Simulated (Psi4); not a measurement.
**CHNO (SMILES N=C=O) at B3LYP/6-31G(d) (spherical functions)**

What is the vertical singlet–triplet gap of CHNO at B3LYP/6-31G* (spherical functions)? 

The results are computed with Psi4 1.11.

**Experimental background.**

Double ionization of gaseous HNCO, studied in an effusive jet by photoelectron–photoelectron coincidence at a photon energy of 40.8 eV, sets in at 32.2 ± 0.2 eV and peaks at 32.8 ± 0.3 eV [1]. The peak is reported as the vertical energy, and is therefore the figure to set beside a calculation at the neutral geometry. With the help of a calculation, the band is assigned to the ³A″ ground state of HNCO²⁺, formed by removing one electron each from the 2a″ and 9a′ orbitals [1]. The vertical triple ionization energy is 65 ± 1 eV, derived from spectral onsets in multi-electron coincidence measurements involving C 1s hole and core–valence states [1].

Infrared bands of the monomer isolated in solid argon at 10 K lie at 3511.5 cm⁻¹ (N–H stretch, in a region containing a Fermi resonance doublet), 770.0 cm⁻¹ (HNC bend) and 573.5 cm⁻¹ (NCO bend) [4]. The antisymmetric NCO stretch is at 2259.0 cm⁻¹ [3][4]. For the N–H stretch, anharmonicity places the observed fundamental well below the harmonic frequency, and the argon matrix lowers it by roughly a further 30 cm⁻¹ from the gas-phase position.

A pure HNCO multilayer on gold at 17 K, examined by reflection–absorption infrared spectroscopy, absorbs at 2240 cm⁻¹ (N=C=O asymmetric stretch) and at 3231, 3362 and 3554 cm⁻¹, all three assigned to N–H stretching [2]. These bands belong to the molecular solid and not to the free molecule; hydrogen bonding probably accounts for the two lower N–H positions. The 3554 cm⁻¹ band lies above that of the argon-isolated monomer, which is unusual for a hydrogen-bonded N–H stretch and makes its assignment doubtful.

Sources

[1] "Double and triple ionization of isocyanic acid" (2019, arXiv:1908.11441)
[2] "Hydrogenation at low temperatures does not always lead to saturation: the case of HNCO" (2015, arXiv:1502.03282)
[3] "Structure and IR Spectroscopic Properties of HNCO Complexes with SO2 Isolated in Solid Argon" (2021, doi:10.3390/molecules26216441)
[4] "Experimental FTIR-MI and Theoretical Studies of Isocyanic Acid Aggregates" (2023, doi:10.3390/molecules28031430)

This is context; the session makes no direct comparison.

### Step 1. The structure to begin with

CHNO has 4 atoms, charge 0, and is taken as a singlet. As SMILES, `N=C=O`. The coordinates come from a PBE0-D4/def2-TZVP relaxation.

Bond lengths: N1–C2 1.208 Å, C2–O3 1.161 Å, N1–H4 1.004 Å. Angles: N1–C2–O3 173.0°, C2–N1–H4 125.4°.

### Step 2. Energy and gradient at B3LYP/6-31G(d) (spherical functions)

The input, chno.in:

```
memory 1600 mb

molecule {
  N      0.505000    -0.390800    -0.422600
  C     -0.462300     0.160800     0.046400
  O     -1.461800     0.645200     0.383400
  H      1.419000    -0.415200    -0.007200
  symmetry c1
  no_reorient
  no_com
}

set globals {
  basis 6-31G*
  puream true
  e_convergence 1e-09
  d_convergence 1e-08
  scf_type pk
  dft_radial_points 99
  dft_spherical_points 590
}

energy_value, wavefunction = gradient('b3lyp', return_wfn=True)
```

On the command line:

```sh
$ psi4 -n 1 chno.in chno.out
```

chno.out (excerpt; [...] marks lines left out):

```text
[...]
  Running in c1 symmetry.
[...]
  Nuclear repulsion =   59.480594069378874
[...]
  Multiplicity = 1
[...]
  Nalpha       = 11
  Nbeta        = 11
[...]
    Number of basis functions: 44
[...]
   @RKS iter   1:  -168.49209236254180   -1.91227e-01   1.52692e-02 DIIS/ADIIS
[...]
   @RKS iter   9:  -168.67354874931056   -6.02597e-10   6.10343e-08 DIIS
[...]
  @RKS Final Energy:  -168.67354874931843
[...]
  -Total Gradient:
     Atom            X                  Y                   Z
    ------   -----------------  -----------------  -----------------
       1       -0.013122511601     0.008775645471     0.008608169542
       2       -0.009799507097     0.003190037010     0.000581246737
       3        0.026151810225    -0.012423220470    -0.008366335671
       4       -0.003228442130     0.000457333502    -0.000822760211
[...]
```

Run time: 6.3 s. Hardware: 1 thread of AMD EPYC 7B13 (Zen 3), shared host; peak memory 0.48 GiB.

### Step 3. The triplet, same level

The input, chno_ase.py:

```python
import numpy as np
from ase.calculators.psi4 import Psi4
from ase import Atoms

atoms = Atoms(['N', 'C', 'O', 'H'], positions=[
    [0.505000, -0.390800, -0.422600],
    [-0.462300, 0.160800, 0.046400],
    [-1.461800, 0.645200, 0.383400],
    [1.419000, -0.415200, -0.007200],
])
calc = Psi4(atoms=atoms, method='b3lyp', basis='6-31G*', memory='1600MB', num_threads=1, charge=0, multiplicity=3, label='psi4-calc', reference='uks')
calc.psi4.set_options({'puream': True, 'e_convergence': 1e-09, 'd_convergence': 1e-08, 'scf_type': 'pk', 'dft_radial_points': 99, 'dft_spherical_points': 590, 'maxiter': 200})
atoms.calc = calc

forces = atoms.get_forces()
print(f'energy: {atoms.get_potential_energy():.6f} eV')
print('forces / eV A^-1')
print(np.round(forces, 5))
```

On the command line:

```sh
$ python chno_ase.py
```

psi4-calc.dat (excerpt; [...] marks lines left out):

```text
[...]
  Running in c1 symmetry.
[...]
  Nuclear repulsion =   59.480594069378860
[...]
  Multiplicity = 3
[...]
  Nalpha       = 12
  Nbeta        = 10
[...]
    Number of basis functions: 44
[...]
   @UKS iter   2:  -168.33543989333938    4.10502e-03   1.15815e-02 ADIIS/DIIS
[...]
   @UKS iter  14:  -168.44667398875819   -3.41061e-13   5.93884e-09 DIIS
[...]
   @S^2 Expected:                2.000000000E+00
[...]
  -Total Gradient:
     Atom            X                  Y                   Z
    ------   -----------------  -----------------  -----------------
       1       -0.056984881269     0.079492663352     0.108849572687
       2       -0.023009432824    -0.015209534174    -0.037786417933
       3        0.130666057180    -0.058302103685    -0.035364055568
       4       -0.050670469154    -0.005981159852    -0.035698695285
[...]
```

The script printed:

```text
energy: -4583.667470 eV
forces / eV A^-1
[[ 2.93028 -4.08768 -5.59727]
 [ 1.18319  0.78211  1.94306]
 [-6.71912  2.99801  1.81849]
 [ 2.60558  0.30756  1.8357 ]]
```

Wall time 11 s (1 thread of AMD EPYC 7B13 (Zen 3), shared host); peak memory 0.5 GiB.

### Step 4. Summary of results

At B3LYP/6-31G* (spherical functions):

| quantity | value |
| --- | --- |
| singlet: total energy | -168.67355 Eh |
| singlet: dipole moment | 2.19 D |
| singlet: HOMO energy | -8.20 eV |
| singlet: LUMO energy | 0.27 eV |
| singlet: HOMO–LUMO gap | 8.48 eV |
| singlet: largest force on an atom | 1.550 eV/Å |
| triplet: total energy | -168.44667 Eh |
| triplet: dipole moment | 1.55 D |
| triplet: HOMO energy (highest over α and β) | -2.06 eV |
| triplet: ⟨S²⟩ | 2.016 |
| triplet: largest force on an atom | 7.579 eV/Å |
| vertical energy of the triplet above the singlet | 6.174 eV |

At this shape the triplet lies 6.17 eV (596 kJ/mol) above the singlet. The largest force (singlet) is 1.55 eV/Å: the shape isn't a stationary point for this species at this level.
